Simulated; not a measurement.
Rock-salt SrS, treated with HSE06 (PAW).

Settings: plane-wave cutoff 460 eV, 8×8×8 k mesh, Fermi–Dirac smearing 0.01 eV, scalar-relativistic PAW data made under PBE.

Energies at three volumes about the minimum:

```json
[
 {"V (Å³/atom)": "26.724", "E − E_lowest (meV/atom)": "3.51"},
 {"V (Å³/atom)": "27.454", "E − E_lowest (meV/atom)": "0.00"},
 {"V (Å³/atom)": "28.140", "E − E_lowest (meV/atom)": "2.43"}
]
```

Problem. Fit a parabola by hand: where is the minimum, what lattice constant follows, and what is the bulk modulus?

Solution. Slopes: (0.00 − 3.51)/(27.454 − 26.724) = -4.808 and (2.43 − 0.00)/(28.140 − 27.454) = 3.542 meV/Å³. Curvature E″ = 2 × (3.542 − (-4.808))/(28.140 − 26.724) = 11.794 meV/Å⁶. From the middle of the first interval, the slope vanishes at V0 = 27.0890 − (-4.808)/11.794 = 27.497 Å³/atom. B = V0 E″ = 27.497 × 11.794 meV/Å³ × 0.1602 GPa per meV/Å³ = 52.0 GPa. With 8 atoms in the cube, a = (8 × 27.497)^(1/3) = 6.037 Å. The full Birch–Murnaghan fit to all volumes gives V0 = 27.481 Å³/atom and B0 = 51.5 GPa.

Measured, for comparison: lattice constant a 6.024 Å (temperature not stated, not corrected to a static lattice; as tabulated in Roshan et al. (2021), arXiv:2110.13857).
